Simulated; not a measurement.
Chalcopyrite AgGaSe2 was calculated with PBE-D4 (PAW).

Settings: plane-wave cutoff 520 eV, 8×8×8 k mesh, Fermi–Dirac smearing 0.01 eV, no spin polarisation, scalar-relativistic PAW data made under PBE.

Properties against volume:

Shape and atoms are relaxed at each volume.

```json
[
 {"V (Å³/atom)": "23.561", "P (GPa)": "2.61", "direct gap at Γ (eV)": "0.443", "c (Å)": "10.792", "a (Å)": "5.910"},
 {"V (Å³/atom)": "24.052", "P (GPa)": "1.23", "direct gap at Γ (eV)": "0.386", "c (Å)": "10.914", "a (Å)": "5.938"},
 {"V (Å³/atom)": "24.543", "P (GPa)": "0.00", "direct gap at Γ (eV)": "0.332", "c (Å)": "11.023", "a (Å)": "5.969"},
 {"V (Å³/atom)": "25.033", "P (GPa)": "-1.10", "direct gap at Γ (eV)": "0.282", "c (Å)": "11.112", "a (Å)": "6.004"},
 {"V (Å³/atom)": "25.524", "P (GPa)": "-2.08", "direct gap at Γ (eV)": "0.236", "c (Å)": "11.209", "a (Å)": "6.036"}
]
```

A straight line through the gaps at Γ against ln V gives a volume deformation potential dE_g(Γ)/d ln V of -2.6 eV: the gap at Γ widens under compression.

Measured, for comparison: band gap 1.83 eV (temperature not stated, not corrected to a static lattice, direct or pseudo-direct at Γ; as tabulated in Ghosh et al. (2024), arXiv:2401.16805).

Note: the bulk modulus comes from volumes at which shape and atoms were relaxed.

Spin–orbit coupling is not included.

The program is a code for electronic structure.
